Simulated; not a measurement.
According to HSE06 (plane waves, PAW), AlN in the zinc blende structure (F-43m) relaxes to a = 4.365 Å. Al has 4 nearest neighbours from 1.89 Å (tetrahedral); N has 4 nearest neighbours from 1.89 Å (tetrahedral).

The Kohn–Sham gap is 4.56 eV (indirect). The valence maximum lies at Γ and the conduction minimum at X (3 equivalent valleys).

An equation-of-state fit gives a bulk modulus of 212 GPa. Bader charges are Al +2.47, N -2.47 e.

Measured, for comparison: gap (eV) 5.34 [temperature not stated; as given in Daiki Deguchi, Kazunori Sato, Hiori Kino et al., Japanese Journal of Applied Physics (2016), arXiv:1512.06930] against 4.56. The calculation is for a static lattice.

The HSE06 relaxation kept the symmetry of its start. The hybrid was solved on a coarse mesh, the path and, where they were found, the r²SCAN edge points; its band edges are the extreme levels among these.

Potentials: the earlier of the program's two PAW sets. The files were generated under PBE; for other functionals the program regenerates the frozen cores, and for LDA and PBEsol the local potential too.
